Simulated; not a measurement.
C$_{2}$O$_{3}$, closed shell: a pair in one relaxed arrangement.

The input file, in.yaml:

```yaml
crystal:
  periodic: [false, false, false]
  atoms:
    - {symbol: O, position_ang: [0.315232, -1.148824, -1.501862]}
    - {symbol: C, position_ang: [0.011211, -0.033233, -1.472868]}
    - {symbol: O, position_ang: [-0.292968, 1.082562, -1.448277]}
    - {symbol: C, position_ang: [-0.040120, 0.132321, 2.766771]}
    - {symbol: O, position_ang: [0.006646, -0.032825, 1.656237]}
basis:
  gaussian: {orbitals: "def2-TZVPPD.json"}
hamiltonian: {xc: {name: B97M-V}}
```

The basis file named in the input lies beside it (Basis Set Exchange, JSON).

Command:

```bash
dft run in.yaml --threads 4 --pin off --events-out ev --progress --plain --max-ram 9574MiB
```

The run's output:

```
Functional definition: B97M-V
  name "B97M-V"
  cite "Mardirossian & Head-Gordon, J. Chem. Phys. 142, 074111 (2015) doi:10.1063/1.4907719"
  cite "Becke, J. Chem. Phys. 107, 8554 (1997) doi:10.1063/1.475007"
  cite "Vydrov & Van Voorhis, J. Chem. Phys. 133, 244103 (2010) doi:10.1063/1.3521275"
  # Of w^i u^j: cxij and so on, Table III.
  parameter cx00 = 1.000
  parameter cx01 = 1.308
  parameter cx02 = 1.901
  parameter cx10 = 0.416
  parameter cx11 = 3.070
  parameter css00 = 1.000
  parameter css02 = -1.855
  parameter css10 = -5.668
  parameter css32 = -20.497
  parameter css42 = -20.364
  parameter cos00 = 1.000
  parameter cos01 = 1.573
  parameter cos03 = -6.298
  parameter cos10 = 2.535
  parameter cos32 = -6.427
  parameter b = 6.0
  parameter c = 0.01
  gx(w, u) = cx00 + cx01*u + cx02*u^2 + (cx10 + cx11*u)*w
  gss(w, u) = css00 + css02*u^2 + css10*w + (css32*w^3 + css42*w^4)*u^2
  gos(w, u) = cos00 + cos01*u + cos03*u^3 + cos10*w + cos32*w^3*u^2
  exchange = spin_sum(e_x_unif_s*gx(b97_w, b97_u_x))
  correlation = spin_sum(e_c_pw_mod_same_spin*gss(b97_w, b97_u_same))
      + integral(e_c_pw_mod_opposite_spin*gos(b97_w_opposite, b97_u_opposite)) + vv10(b, c)
900 factors; their error is unknown
mean field evaluation 1: about -8211.3820 eV, gradient 6.1e1 eV
mean field evaluation 2: about -8200.3120 eV, gradient 1.0e2 eV
mean field evaluation 4: about -8216.8927 eV, gradient 8.2e0 eV
mean field evaluation 8: about -8217.0056 eV, gradient 1.7e-1 eV
mean field evaluation 16: about -8217.0005 eV, gradient 4.1e-5 eV
mean field -8217.00052969 eV, -301.9691997831 hartree, gradient 4.1e-5 eV, S^2 0.000000; 0 other end points of the search recorded, 0 dependent functions left out
reference -8217.00061161 eV, -301.9692027937 hartree; 18, 18 occupied and 176, 176 virtual orbitals, 900 factors
Total energy: -8217.00061161 eV, -301.9692027937 hartree
```

Hardware: 4 CPU threads of an Arm Neoverse V1, shared host. Wall time about 3.2 s.
